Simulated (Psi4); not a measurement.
# COF2 (SMILES O=C(F)F) at M06-2X/aug-cc-pVDZ

Aim: the vertical electron affinity of COF2 at M06-2X/aug-cc-pVDZ, from 2 runs. 

Program for the calculation: Psi4 1.11.

2 further runs of the same task are left out: 2 that didn't finish.

**Experimental background.**

NIST CCCBDB quotes, for the gas: dipole moment 0.95 D.

The runs below are set against these values where they give the same quantity.

### Step 1. The system as given

The species is COF2 (4 atoms), meant as a singlet with charge 0. As SMILES, `O=C(F)F`. Geometry: relaxed at PBE0-D4/def2-TZVP.

Bond lengths: O1–C2 1.169 Å, C2–F3 1.309 Å, C2–F4 1.309 Å. Angles: O1–C2–F3 126.1°, O1–C2–F4 126.1°, F3–C2–F4 107.8°.

### Step 2. The energy at M06-2X/aug-cc-pVDZ

Input file job.json:

```json
{
  "schema_name": "qcschema_input",
  "schema_version": 1,
  "molecule": {
    "schema_name": "qcschema_molecule",
    "schema_version": 2,
    "symbols": ["O", "C", "F", "F"],
    "geometry": [-2.34828707, -0.29744289, 0.29084775, -0.17353355, -0.02197751, 0.02148619, 1.59774454, -1.5621799, 0.80250999, 0.92405718, 1.8816003, -1.11486282],
    "molecular_charge": 0,
    "molecular_multiplicity": 1,
    "fix_symmetry": "c1"
  },
  "driver": "energy",
  "model": {
    "method": "m06-2x",
    "basis": "aug-cc-pVDZ"
  },
  "keywords": {
    "puream": true,
    "e_convergence": 1e-09,
    "d_convergence": 1e-08,
    "scf_type": "pk",
    "dft_radial_points": 99,
    "dft_spherical_points": 590
  }
}
```

Started as:

```sh
$ psi4 --qcschema job.json -n 1 --memory 2200MB
```

stdout:

```text
[...]
  Running in c1 symmetry.
[...]
  Nuclear repulsion =  120.136422958684221
[...]
  Multiplicity = 1
[...]
  Nalpha       = 16
  Nbeta        = 16
[...]
    Number of basis functions: 92
[...]
   @RKS iter   1:  -312.82164266625898   -2.43716e-01   6.70106e-03 ADIIS/DIIS
[...]
   @RKS iter  11:  -312.95974265266352   -1.93268e-12   3.26527e-09 DIIS
[...]
    Orbital Energies [Eh]
    ---------------------
    Doubly Occupied:
       1A    -25.348834     2A    -25.348820     3A    -19.702557
       4A    -10.826613     5A     -1.500658     6A     -1.425244
       7A     -1.253037     8A     -0.810701     9A     -0.733287
      10A     -0.687633    11A     -0.660866    12A     -0.586927
      13A     -0.575999    14A     -0.566907    15A     -0.486669
      16A     -0.449165
[...]
  @RKS Final Energy:  -312.95974265266352
   => Energetics <=
    Nuclear Repulsion Energy =            120.1364229586842214
    One-Electron Energy =                -670.3865297887089127
    Two-Electron Energy =                 254.0150017767131772
    DFT Exchange-Correlation Energy =     -16.7246375993519578
    Empirical Dispersion Energy =           0.0000000000000000
    VV10 Nonlocal Energy =                  0.0000000000000000
    Total Energy =                       -312.9597426526635218
[...]
 Multipole Moments:
 ------------------------------------------------------------------------------------
     Multipole            Electronic (a.u.)      Nuclear  (a.u.)        Total (a.u.)
 ------------------------------------------------------------------------------------
 L = 1.  Multiply by 2.5417464519 to convert [e a0] to [Debye]
 Dipole X            :          1.5480985           -1.1401014            0.4079971
 Dipole Y            :          0.1960957           -0.1444089            0.0516868
 Dipole Z            :         -0.1917481            0.1412094           -0.0505387
 Magnitude           :                                                    0.4143517
[...]
```

The result, in JSON:

```text
{
 "driver": "energy",
 "model": {
  "method": "m06-2x",
  "basis": "aug-cc-pVDZ"
 },
 "success": true,
 "return_result": -312.9597426526635,
 "properties": {
  "calcinfo_nbasis": 92,
  "calcinfo_nmo": 92,
  "calcinfo_nalpha": 16,
  "calcinfo_nbeta": 16,
  "calcinfo_natom": 4,
  "nuclear_repulsion_energy": 120.13642295868422,
  "return_energy": -312.9597426526635,
  "scf_one_electron_energy": -670.3865297887089,
  "scf_two_electron_energy": 254.01500177671318,
  "scf_xc_energy": -16.724637599351958,
  "scf_dipole_moment": [0.4079971027003877, 0.051686848004747876, -0.05053867926720845],
  "scf_total_energy": -312.9597426526635,
  "scf_iterations": 11
 }
}
```

Run time: 53 s. Hardware: 1 thread of Intel Xeon at 2.50GHz (Skylake/Cascade Lake), shared host; peak memory 1.1 GiB.

### Step 3. The doublet anion: energy and gradient at UM06-2X/aug-cc-pVDZ

Input file cf2o_ase.py:

```python
import numpy as np
from ase.calculators.psi4 import Psi4
from ase import Atoms

atoms = Atoms(['O', 'C', 'F', 'F'], positions=[
    [-1.242660, -0.157400, 0.153910],
    [-0.091830, -0.011630, 0.011370],
    [0.845490, -0.826670, 0.424670],
    [0.488990, 0.995700, -0.589960],
])
calc = Psi4(atoms=atoms, method='m06-2x', basis='aug-cc-pVDZ', memory='2200MB', num_threads=1, charge=-1, multiplicity=2, label='cf2o', reference='uks')
calc.psi4.set_options({'puream': True, 'e_convergence': 1e-09, 'd_convergence': 1e-08, 'scf_type': 'pk', 'dft_radial_points': 99, 'dft_spherical_points': 590, 'maxiter': 100})
atoms.calc = calc

forces = atoms.get_forces()
print(f'energy: {atoms.get_potential_energy():.6f} eV')
print('forces / eV A^-1')
print(np.round(forces, 5))
```

Started as:

```sh
$ python cf2o_ase.py
```

cf2o.dat:

```text
[...]
  Running in c1 symmetry.
[...]
  Nuclear repulsion =  120.136422940772235
[...]
  Multiplicity = 2
[...]
  Nalpha       = 17
  Nbeta        = 16
[...]
    Number of basis functions: 92
[...]
   @UKS iter   1:  -312.68363384774153   -1.05707e-01   7.44861e-03 ADIIS/DIIS
[...]
   @UKS iter  21:  -312.90936780475317   -5.72413e-11   9.03760e-09 DIIS
[...]
   @S^2 Observed:                7.505179808E-01
[...]
    Orbital Energies [Eh]
    ---------------------
    Alpha Occupied:
       1A    -25.160495     2A    -25.160481     3A    -19.519658
       4A    -10.642269     5A     -1.313454     6A     -1.239127
       7A     -1.071726     8A     -0.624992     9A     -0.547294
      10A     -0.499028    11A     -0.477962    12A     -0.397915
      13A     -0.394758    14A     -0.380777    15A     -0.303482
      16A     -0.268971    17A      0.074604
    Alpha Virtual:
      18A      0.164503    19A      0.165789    20A      0.171678
      21A      0.207487    22A      0.294306    23A      0.296869
      24A      0.312696    25A      0.316526    26A      0.329573
[...]
  @UKS Final Energy:  -312.90936780475317
   => Energetics <=
    Nuclear Repulsion Energy =            120.1364229407722348
    One-Electron Energy =                -676.2697759300804137
    Two-Electron Energy =                 260.0029904538382652
    DFT Exchange-Correlation Energy =     -16.7790052692832710
    Empirical Dispersion Energy =           0.0000000000000000
    VV10 Nonlocal Energy =                  0.0000000000000000
    Total Energy =                       -312.9093678047531739
[...]
 Multipole Moments:
 ------------------------------------------------------------------------------------
     Multipole            Electronic (a.u.)      Nuclear  (a.u.)        Total (a.u.)
 ------------------------------------------------------------------------------------
 L = 1.  Multiply by 2.5417464519 to convert [e a0] to [Debye]
 Dipole X            :          0.9908104           -1.1401014           -0.1492910
 Dipole Y            :          0.1254797           -0.1444089           -0.0189292
 Dipole Z            :         -0.1227033            0.1412094            0.0185061
 Magnitude           :                                                    0.1516199
[...]
  -Total Gradient:
     Atom            X                  Y                   Z
    ------   -----------------  -----------------  -----------------
       1        0.022094238547     0.002798760884    -0.002736267342
       2       -0.006812256387    -0.000861130434     0.000841836986
       3       -0.010203990661     0.011884510483    -0.006206524724
       4       -0.005174565098    -0.013834280199     0.008112865422
[...]
```

On the terminal:

```text
energy: -8514.697598 eV
forces / eV A^-1
[[-1.13613 -0.14392  0.1407 ]
 [ 0.3503   0.04428 -0.04329]
 [ 0.52471 -0.61113  0.31915]
 [ 0.26609  0.71139 -0.41718]]
```

Run time: 2.4 min. Hardware: 1 thread of Intel Xeon at 2.50GHz (Skylake/Cascade Lake), shared host; peak memory 1.1 GiB.

### Step 4. Results

At M06-2X/aug-cc-pVDZ:

| quantity | value |
| --- | --- |
| singlet COF2: total energy | -312.95974 Eh |
| singlet COF2: dipole moment | 1.05 D |
| singlet COF2: HOMO energy | -12.22 eV |
| singlet COF2: LUMO energy | 0.10 eV |
| singlet COF2: HOMO–LUMO gap | 12.32 eV |
| doublet anion: total energy | -312.90937 Eh |
| doublet anion: HOMO energy (highest over α and β) | 2.03 eV |
| doublet anion: LUMO energy (lowest over α and β) | 3.82 eV |
| doublet anion: ⟨S²⟩ | 0.751 |
| doublet anion: largest force on an atom | 1.154 eV/Å |
| vertical electron affinity (to the doublet anion) | -1.371 eV |

In words: The anion lies 1.37 eV (132 kJ/mol) above the neutral: the electron isn't bound at this level, and such a value depends on the basis. At M06-2X/aug-cc-pVDZ: The measured dipole moment is 0.95 D (NIST CCCBDB); the computed value is 0.10 D (11 %) too high. The HOMO (doublet anion) lies at positive energy, 2.03 eV; only total energies tell whether the electron is bound.
